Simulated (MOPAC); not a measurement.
Input for MOPAC: PM6 on BF3 (SMILES FB(F)F), a point of a bond scan (R = 1.776 Å).

```
PM6 1SCF PRECISE CHARGE=0 THREADS=1
BF3

F      1.59461113 1    -0.77857552 1     0.07491897 1
B      0.00000000 1     0.00000000 1    -0.00000000 1
F     -1.08952367 1    -0.73571051 1    -0.05074311 1
F     -0.09166976 1     1.31243313 1    -0.00475242 1
```

The log:

```
*******************************************************************************
 **                                                                           **
 **                              MOPAC v23.2.5                                **
 **                                                                           **
 *******************************************************************************
 ** MOPAC's Digital Object Identifier: https://doi.org/10.5281/zenodo.6511958 **
 **                                                                           **
 ** Please cite the open-source release paper for use of this MOPAC version:  **
 ** J. E. Moussa and J. J. P. Stewart (2026)                                  **
 ** MOPAC: An open-source semiempirical molecular orbital program             **
 ** J. Open Source Softw., 11(119), 8025, https://doi.org/10.21105/joss.08025 **
 *******************************************************************************

                              PM6 CALCULATION RESULTS

 *******************************************************************************
 *  PM6        - The PM6 Hamiltonian to be used
 *
 *
 *
 *                 CHARGE ON SYSTEM = 0
 *
 *
 *
 *  PRECISE    - TIGHTER CRITERIA TO BE USED
 *  1SCF       - DO 1 SCF AND THEN STOP
 *  THREADS=1  - MULTI-THREADING NOT USED
 *  T=         - A TIME OF 172800.0 SECONDS REQUESTED
 *  DUMP=N     - RESTART FILE WRITTEN EVERY 7200.0 SECONDS REQUESTED
 *******************************************************************************
PM6 1SCF PRECISE CHARGE=0 THREADS=1
 BF3

   ATOM   CHEMICAL          X               Y               Z
  NUMBER   SYMBOL      (ANGSTROMS)     (ANGSTROMS)     (ANGSTROMS)

     1       F          1.59461113  *  -0.77857552  *   0.07491897  *
     2       B          0.00000000  *   0.00000000  *  -0.00000000  *
     3       F         -1.08952367  *  -0.73571051  *  -0.05074311  *
     4       F         -0.09166976  *   1.31243313  *  -0.00475242  *



          CARTESIAN COORDINATES

    NO.       ATOM           X           Y           Z

     1         F          1.5946     -0.7786      0.0749
     2         B          0.0000      0.0000     -0.0000
     3         F         -1.0895     -0.7357     -0.0507
     4         F         -0.0917      1.3124     -0.0048

 General Reference for PM6:
 "Optimization of Parameters for Semiempirical Methods V: Modification of NDDO Approximations
 and Application to 70 Elements", J. J. P. Stewart, J. Mol. Mod., 13, 1173-1213 (2007)
 URL: https://link.springer.com/article/10.1007/s00894-007-0233-4

           Empirical Formula: F3 B  =     4 atoms



      MOLECULAR POINT GROUP   :   C2v


      RHF CALCULATION, NO. OF DOUBLY OCCUPIED LEVELS = 12


 -------------------------------------------------------------------------------
 PM6 1SCF PRECISE CHARGE=0 THREADS=1
 BF3



     1SCF WAS SPECIFIED, SO BFGS WAS NOT USED
     SCF FIELD WAS ACHIEVED


                              PM6 CALCULATION
                                                       MOPAC v23.2.5 Linux




          FINAL HEAT OF FORMATION =       -217.51254 KCAL/MOL =    -910.07247 KJ/MOL


          COSMO AREA              =         83.18 SQUARE ANGSTROMS
          COSMO VOLUME            =         64.07 CUBIC ANGSTROMS

          IONIZATION POTENTIAL    =         13.186247 EV
          HOMO LUMO ENERGIES (EV) =        -13.186 -0.771
          NO. OF FILLED LEVELS    =         12
          MOLECULAR WEIGHT        =         67.8052         POINT GROUP:  C2v

          MOLECULAR DIMENSIONS (Angstroms)

            Atom       Atom       Distance
            F     3    F     1     2.68742
            F     4    F     1     2.06382
            F     3    B     2     0.00000


          SCF CALCULATIONS        =          1





   ATOM   CHEMICAL          X               Y               Z
  NUMBER   SYMBOL      (ANGSTROMS)     (ANGSTROMS)     (ANGSTROMS)

     1       F          1.59461113  *  -0.77857552  *   0.07491897  *
     2       B          0.00000000  *   0.00000000  *  -0.00000000  *
     3       F         -1.08952367  *  -0.73571051  *  -0.05074311  *
     4       F         -0.09166976  *   1.31243313  *  -0.00475242  *

                             CARTESIAN COORDINATES

   1    F        1.594611130    -0.778575520     0.074918970
   2    B        0.000000000     0.000000000    -0.000000000
   3    F       -1.089523670    -0.735710510    -0.050743110
   4    F       -0.091669760     1.312433130    -0.004752420


           Empirical Formula: F3 B  =     4 atoms



      MOLECULAR POINT GROUP   :   C2v


                  EIGENVALUES
 -42.48889 -42.23449 -38.09204 -19.57325 -17.71778 -17.71752 -17.59530 -16.55353
 -16.23602 -14.44844 -14.42190 -13.18625  -0.77060   0.33050   3.05513   3.84417


              NET ATOMIC CHARGES AND DIPOLE CONTRIBUTIONS

  ATOM NO.   TYPE          CHARGE      No. of ELECS.   s-Pop       p-Pop
    1          F          -0.437194        7.4372     1.98990     5.44729
    2          B           0.940436        2.0596     0.88393     1.17563
    3          F          -0.251621        7.2516     1.94852     5.30310
    4          F          -0.251621        7.2516     1.94852     5.30310
 DIPOLE           X         Y         Z       TOTAL
 POINT-CHG.    -1.921     0.938    -0.090     2.140
 HYBRID         0.119    -0.058     0.006     0.133
 SUM           -1.802     0.880    -0.085     2.007


          ATOMIC ORBITAL ELECTRON POPULATIONS

     Atom    s        px        py        pz
    1  F   1.98990   1.56937   1.89300   1.98492
    2  B   0.88393   0.48182   0.50544   0.18837
    3  F   1.94852   1.58121   1.80939   1.91250
    4  F   1.94852   1.95270   1.43709   1.91330

 **********************
 *                    *
 * JOB ENDED NORMALLY *
 *                    *
 **********************




 == MOPAC DONE ==
```

The run finished.

Cost: around 0.03 core-seconds (rough).
